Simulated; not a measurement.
**InS, first-principles data**

InS:
```yaml
crystal:
  lattice:
    - [4.88301, 0.00000, 0.00000]
    - [0.00000, 10.56862, 0.00000]
    - [0.00000, 0.00000, 3.95933]
  atoms:
    - { symbol: In, position: [0.37788, 0.62006, 0.50000] }
    - { symbol: In, position: [0.62212, 0.37994, 0.50000] }
    - { symbol: In, position: [0.87788, 0.87994, 0.00000] }
    - { symbol: In, position: [0.12212, 0.12006, 0.00000] }
    - { symbol: S, position: [0.56159, 0.84259, 0.50000] }
    - { symbol: S, position: [0.43841, 0.15741, 0.50000] }
    - { symbol: S, position: [0.06159, 0.65741, 0.00000] }
    - { symbol: S, position: [0.93841, 0.34259, 0.00000] }
```

Space group Pnnm (No. 58); conventional cell a = 4.883 Å, b = 10.569 Å, c = 3.959 Å, α = β = γ = 90.00°.

Method: DFT-HSE06 with PAW potentials. Structure relaxed to zero pressure with the same functional. Other levels are named where they apply.

### Cell and energy

| Item | Value |
|---|---|
| Volume per atom | 25.54 Å³ |
| Density | 4.77 g/cm³ |

### Electronic structure

| Property | Value |
|---|---|
| Band gap | 2.52 eV (indirect) |
| Valence-band maximum | on the Γ–X line, 67 % of the way from Γ (k = 0.333, 0.000, 0.000 in fractions of the reciprocal vectors) |
| Conduction-band minimum | on the Y–Γ line, 47 % of the way from Y (k = 0.000, 0.266, 0.000 in fractions of the reciprocal vectors) (2 equivalent valleys) |
| Smallest direct gap on the standard path | 2.64 eV |

### Mechanics

| Item | Value |
|---|---|
| Bulk modulus (Birch–Murnaghan fit) | 11.7 GPa |
| Pressure derivative B′ | 12.8 |

### Charges

| Quantity | Result |
|---|---|
| Bader charges | In +0.97, S -0.97 e |

Measured values beside these (the calculation is for a static lattice, so differences also hold thermal and zero-point effects unless the basis says static lattice):

| quantity | measured | HSE06 | basis and source |
|---|---|---|---|
| gap (eV) | 2.09 | 2.52 (no spin–orbit coupling) | optical gap; room temperature; as given in Pallavi Kushwaha, Anuradha Patra, E. Anjali et al., Optical Materials (2013), arXiv:1309.7485 |

The first step of the workflow began from a Materials Project structure, measured or hypothetical; the Crystallography Open Database files this formula in space group No. 58, but the cells were not matched. Its standing as an ambient phase is unchecked. Symmetry was held in the HSE06 relaxation; its stability against distortions is not shown here. The hybrid was solved on a coarse mesh, the path and, where they were found, the r²SCAN edge points; its band edges are the extreme levels among these. Spin–orbit coupling is left out wherever it is not named.

Potentials: the later of the program's two PAW sets.
